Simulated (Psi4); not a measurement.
# C4H6 (SMILES C1C2CC12) at BLYP/cc-pVDZ

Aim: the energy change on altering one bond length of C4H6 at BLYP/cc-pVDZ, from 2 runs. 

Program for the calculation: Psi4 1.11.

1 further run of the same task is left out (set aside as unsound or not needed).

**The experiment to reproduce.**

From NIST CCCBDB, for the gas: dipole moment 0.68 D.

The runs below are set against these values where they give the same quantity.

**1. The molecule**

C4H6 has 10 atoms, charge 0, and is taken as a singlet. SMILES: `C1C2CC12`. The shape is that of a PBE0-D4/def2-TZVP optimisation.

Bond lengths: C1–C2 1.489 Å, C2–C3 1.489 Å, C1–C4 1.489 Å, C2–C4 1.478 Å, C3–C4 1.489 Å, C1–H5 1.086 Å, C1–H6 1.091 Å, C2–H7 1.078 Å, C3–H8 1.091 Å, C3–H9 1.086 Å, C4–H10 1.078 Å. Some angles: C1–C2–C3 98.3°, C1–C2–C4 60.3°, C3–C2–C4 60.3°, C2–C1–C4 59.5°, C2–C3–C4 59.5°, C1–C4–C2 60.3°, C1–C4–C3 98.3°, C2–C4–C3 60.3°, C1–C2–H7 130.1°, C3–C2–H7 130.1°.

**2. Energy and gradient at BLYP/cc-pVDZ**

calc.in reads:

```
memory 2.2 GB

molecule mol {
  0 1
  C     -0.500360     0.926240    -0.506260
  C     -0.480080    -0.553570    -0.339790
  C      0.234320    -0.614330     0.965540
  C      0.762290     0.222750    -0.147350
  H     -0.581140     1.306650    -1.520300
  H     -0.999060     1.537560     0.247130
  H     -0.700790    -1.335320    -1.047900
  H     -0.206710    -0.123920     1.834450
  H      0.771970    -1.530770     1.190450
  H      1.699560     0.164700    -0.675970
  units angstrom
  symmetry c1
  no_reorient
  no_com
}

set puream true
set e_convergence 1e-09
set d_convergence 1e-08
set scf_type pk
set dft_radial_points 99
set dft_spherical_points 590

E, wfn = gradient("blyp/cc-pVDZ", return_wfn=True)
```

Command:

```
$ psi4 -n 1 calc.in calc.out
```

calc.out:

```text
[...]
  Running in c1 symmetry.
[...]
  Nuclear repulsion =  116.967317409874767
[...]
  Multiplicity = 1
[...]
  Nalpha       = 15
  Nbeta        = 15
[...]
    Number of basis functions: 86
[...]
   @RKS iter   1:  -155.33164689391464    4.26556e-01   1.09618e-02 ADIIS/DIIS
[...]
   @RKS iter  11:  -155.85663295711669   -1.35003e-11   9.08372e-09 DIIS
[...]
    Orbital Energies [Eh]
    ---------------------
    Doubly Occupied:
       1A     -9.932451     2A     -9.932260     3A     -9.931745
       4A     -9.931691     5A     -0.839321     6A     -0.611814
       7A     -0.507722     8A     -0.504757     9A     -0.458203
      10A     -0.377886    11A     -0.369299    12A     -0.315808
      13A     -0.276144    14A     -0.266438    15A     -0.203520
[...]
  @RKS Final Energy:  -155.85663295711669
   => Energetics <=
    Nuclear Repulsion Energy =            116.9673174098747666
    One-Electron Energy =                -439.5627839855337129
    Two-Electron Energy =                 190.6176439444809603
    DFT Exchange-Correlation Energy =     -23.8788103259386837
    Empirical Dispersion Energy =           0.0000000000000000
    VV10 Nonlocal Energy =                  0.0000000000000000
    Total Energy =                       -155.8566329571166875
[...]
 Multipole Moments:
 ------------------------------------------------------------------------------------
     Multipole            Electronic (a.u.)      Nuclear  (a.u.)        Total (a.u.)
 ------------------------------------------------------------------------------------
 L = 1.  Multiply by 2.5417464519 to convert [e a0] to [Debye]
 Dipole X            :         -0.0306940            0.1527844            0.1220904
 Dipole Y            :          0.0355214           -0.1786925           -0.1431711
 Dipole Z            :          0.0524341           -0.2632388           -0.2108048
 Magnitude           :                                                    0.2825644
[...]
  -Total Gradient:
     Atom            X                  Y                   Z
    ------   -----------------  -----------------  -----------------
       1        0.005455618505    -0.009677856783     0.003844659752
       2        0.015955458527     0.011251627687     0.003817810599
       3       -0.001653172607     0.005232532096    -0.010403543416
       4       -0.017385601498    -0.009588798310    -0.001355316955
       5        0.001036656752    -0.004225413390     0.010295994374
       6        0.005395510348    -0.006840538905    -0.007227539628
       7        0.002536732918     0.008451882417     0.007579968962
       8        0.004277728255    -0.004495582478    -0.009466390575
       9       -0.005451380339     0.009377290289    -0.002699976703
      10       -0.010167359891     0.000514635388     0.005614006168
[...]
```

Run time: 32 s. Hardware: 1 thread of Intel Xeon Platinum 8375C at 2.90GHz (Ice Lake), shared host; peak memory 1 GiB.

**3. The distorted shape: the energy at BLYP/cc-pVDZ**

job.json reads:

```json
{
  "schema_name": "qcschema_input",
  "schema_version": 1,
  "molecule": {
    "schema_name": "qcschema_molecule",
    "schema_version": 2,
    "symbols": ["C", "C", "C", "C", "H", "H", "H", "H", "H", "H"],
    "geometry": [-0.8234217, 1.17524146, 0.57631734, -0.78509806, -1.62119415, 0.89090004, 0.56492229, -1.73601391, 3.35761625, 1.56264099, -0.15416197, 1.25455894, -1.09819544, 2.46921064, -2.87295063, -1.76582812, 2.33046884, 2.0000181, -1.20217951, -3.09848755, -0.44723392, -0.26850363, -0.80927332, 4.99961817, 1.58093354, -3.46783452, 3.78263455, 3.33382459, -0.26386057, 0.25561191],
    "molecular_charge": 0,
    "molecular_multiplicity": 1,
    "fix_symmetry": "c1",
    "fix_com": true,
    "fix_orientation": true
  },
  "driver": "energy",
  "model": {
    "method": "blyp",
    "basis": "cc-pVDZ"
  },
  "keywords": {
    "puream": true,
    "e_convergence": 1e-09,
    "d_convergence": 1e-08,
    "scf_type": "pk",
    "dft_radial_points": 99,
    "dft_spherical_points": 590,
    "scf_properties": ["LOWDIN_CHARGES", "MAYER_INDICES", "DIPOLE"]
  }
}
```

Command:

```
$ psi4 --qcschema job.json -n 1 --memory 2200MB
```

stdout:

```text
[...]
  Running in c1 symmetry.
[...]
  Nuclear repulsion =  114.547082878054240
[...]
  Multiplicity = 1
[...]
  Nalpha       = 15
  Nbeta        = 15
[...]
    Number of basis functions: 86
[...]
   @RKS iter   1:  -155.01377104907061    5.69207e-01   1.21274e-02 ADIIS/DIIS
[...]
   @RKS iter  12:  -155.74263672869776   -7.19069e-12   8.05179e-09 DIIS
[...]
    Orbital Energies [Eh]
    ---------------------
    Doubly Occupied:
       1A     -9.980053     2A     -9.947701     3A     -9.946348
       4A     -9.946191     5A     -0.854318     6A     -0.611771
       7A     -0.514872     8A     -0.514787     9A     -0.449670
      10A     -0.391947    11A     -0.367403    12A     -0.288492
      13A     -0.278364    14A     -0.253436    15A     -0.213542
[...]
  @RKS Final Energy:  -155.74263672869776
   => Energetics <=
    Nuclear Repulsion Energy =            114.5470828780542405
    One-Electron Energy =                -434.4089490718010893
    Two-Electron Energy =                 187.8298221751447556
    DFT Exchange-Correlation Energy =     -23.7105927100956890
    Empirical Dispersion Energy =           0.0000000000000000
    VV10 Nonlocal Energy =                  0.0000000000000000
    Total Energy =                       -155.7426367286977609
[...]
 Multipole Moments:
 ------------------------------------------------------------------------------------
     Multipole            Electronic (a.u.)      Nuclear  (a.u.)        Total (a.u.)
 ------------------------------------------------------------------------------------
 L = 1.  Multiply by 2.5417464519 to convert [e a0] to [Debye]
 Dipole X            :         -3.4696047            3.6943125            0.2247079
 Dipole Y            :         16.4390312          -16.8565479           -0.4175167
 Dipole Z            :        -43.9603612           44.1940536            0.2336924
 Magnitude           :                                                    0.5286076
[...]
```

The result, in JSON:

```text
{
 "driver": "energy",
 "model": {
  "method": "blyp",
  "basis": "cc-pVDZ"
 },
 "success": true,
 "return_result": -155.74263672869776,
 "properties": {
  "calcinfo_nbasis": 86,
  "calcinfo_nmo": 86,
  "calcinfo_nalpha": 15,
  "calcinfo_nbeta": 15,
  "calcinfo_natom": 10,
  "nuclear_repulsion_energy": 114.54708287805424,
  "return_energy": -155.74263672869776,
  "scf_one_electron_energy": -434.4089490718011,
  "scf_two_electron_energy": 187.82982217514476,
  "scf_xc_energy": -23.71059271009569,
  "scf_dipole_moment": [0.2247078866782508, -0.41751672718645594, 0.23369238242036516],
  "scf_total_energy": -155.74263672869776,
  "scf_iterations": 12
 }
}
```

Wall time 25 s (1 thread of Intel Xeon Platinum 8375C at 2.90GHz (Ice Lake), shared host); peak memory 1 GiB.

**4. What came out**

At BLYP/cc-pVDZ:

```
                                                         quantity          value
                                        first shape: total energy  -155.85663 Eh
                                       first shape: dipole moment         0.72 D
                                         first shape: HOMO energy       -5.54 eV
                                         first shape: LUMO energy        1.35 eV
                                       first shape: HOMO–LUMO gap        6.89 eV
                            first shape: largest force on an atom     1.023 eV/Å
                                    distorted shape: total energy  -155.74264 Eh
                                   distorted shape: dipole moment         1.34 D
                                     distorted shape: HOMO energy       -5.81 eV
                                     distorted shape: LUMO energy       -2.46 eV
                                   distorted shape: HOMO–LUMO gap        3.35 eV
energy change with the C1–H5 bond stretched from 1.086 to 1.955 Å       3.102 eV
```

One bond (distorted shape) is far stretched, which a spin-restricted single reference describes badly; a broken-symmetry solution may lie lower. With the C1–H5 bond stretched from 1.086 to 1.955 Å the energy rises by 3.10 eV (299 kJ/mol). The first shape isn't relaxed at this level, so the change isn't measured from a minimum. A restricted reference can't describe the breaking bond well at this length. The largest force (first shape) is 1.02 eV/Å: the shape isn't a stationary point for this species at this level. The measured dipole moment is 0.68 D (NIST CCCBDB); the computed value is 0.04 D (6 %) too high.
